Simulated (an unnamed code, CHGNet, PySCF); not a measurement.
Rock-salt MgS, cohesive energy

Reference value: 4.04 eV/atom (measured, corrected for zero-point motion; as tabulated in Goldzak et al. (2022), arXiv:2208.04865).

```
level (code)           value (eV/atom)  cell (Å³/atom)  error (eV/atom)
---------------------  ---------------  --------------  ---------------
CHGNet 0.3.0 (CHGNet)             4.03           17.85            -0.01
LDA (unnamed code)                      4.36           16.87            +0.32
PBE (unnamed code)                      3.72           17.88            -0.32
r²SCAN (unnamed code)                   4.01           17.61            -0.03
HSE06 (unnamed code)                    3.78           17.51            -0.26
Hartree–Fock (PySCF)       2.83 ± 0.08           18.37            -1.21
MP2 (PySCF)                 4.35 ± 0.1           17.26            +0.31
```

Leaving aside CHGNet 0.3.0, which can be fitted to such values or carry a doubt: Closest of these to the reference: r²SCAN (-0.03 eV/atom). Hartree–Fock (-1.21 eV/atom) misses by most. Of these only r²SCAN lands within 0.1 eV/atom.

A ± on a computed value is a rough bar: the spread of its extrapolation, a floor set from checks against published values, or a statistical error. CHGNet 0.3.0: free atoms can lie outside what these potentials were trained on. CHGNet 0.3.0: the energies of CHGNet 0.3.0 hold corrections fitted to measured formation enthalpies. Each level is taken at its own relaxed cell. Cutoffs and k meshes differ between the levels. The unnamed code's density-functional and Hartree–Fock values are scalar-relativistic unless marked +SOC, with PAW data made under PBE.

Machine-learned potentials (CHGNet 0.3.0) are trained on DFT data, which may include these solids.

Differences are worked out from the printed values.

The unnamed code is an electronic-structure program.
